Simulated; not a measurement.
InSb (zinc blende): measured values beside static-lattice DFT from the program (plane waves, PAW), each functional on its own relaxed cell.

Basis and source of the measured values:
- a, V: static lattice; 0 K; static lattice: zero-point anharmonic expansion removed; as given in Daniel Mejia-Rodriguez, S. B. Trickey, Physical review. B. (2018), arXiv:1807.09216
- B₀: static lattice; 0 K; 0 K value with the zero-point phonon effect removed; as given in Daniel Mejia-Rodriguez, S. B. Trickey, Physical review. B. (2018), arXiv:1807.09216
- gap: E0, Γ; static lattice; as given in arXiv:2302.06325
- G_Hill: temperature not stated; as given in Cormac Toher, Corey Oses, Jose J. Plata et al., Physical Review Materials (2017), arXiv:1611.05714
- C11, C12, C44: 0 K or low temperature; as given in J. Buckeridge, T. D. Veal, C. R. A. Catlow et al., Physical review. B. (2019), arXiv:1907.13063
- ω_TO: room temperature; as given in arXiv:1704.04770
- ΔH_f: room temperature; 298 K; as given in Yubo Zhang, Daniil A. Kitchaev, Julia Yang et al., npj Computational Materials (2018), doi:10.1038/s41524-018-0065-z

```tsv
quantity	measured	LDA	PBE	r²SCAN
a (Å)	6.468	6.450	6.635	6.557
V (Å³/atom)	33.82	33.54	36.52	35.25
B₀ (GPa)	46.1	46.4	36.7	43.4
gap (eV)	0.26	0.00	0.00	0.00
G_Hill (GPa)	22.1	22.1	–	22.6
C11 (GPa)	69.2	66.0	–	63.6
C12 (GPa)	37.9	36.6	–	33.4
C44 (GPa)	31.3	29.1	–	29.5
ω_TO (cm⁻¹)	180	178	–	174
ΔH_f (eV/atom)	-0.16	-0.09	-0.13	-0.25
gap with spin–orbit coupling (eV)	0.26	–	0.00	0.00
```

Errors where the measurement is reduced to the static lattice: a: LDA -0.3 %, PBE 2.6 %, r²SCAN 1.4 %; V: LDA -0.8 %, PBE 8.0 %, r²SCAN 4.2 %; B₀: LDA 0.7 %, PBE -20.4 %, r²SCAN -5.9 %. No percentage is given for the gap: 0.00 means no gap, not E0 = 0. In LDA and PBE the s-like conduction level falls below the p-like valence top at Γ, so the bands are inverted, E0 is negative and the miss is larger than the measured gap itself.

Where the basis is not the static lattice, differences also hold thermal and zero-point effects, which the calculations leave out.

All cells were relaxed under the symmetry of their starts (and spin orders); stability against distortions was not tested throughout. Scalar-relativistic: spin–orbit coupling is off unless named, which matters more the heavier the elements.

Potentials: the earlier of the program's two PAW sets. The files were generated under PBE; for other functionals the program regenerates the frozen cores, and for LDA and PBEsol the local potential too.

The program is a plane-wave DFT code.

Formation energies count from the lowest solids of the elements computed at the same level, not from gases.
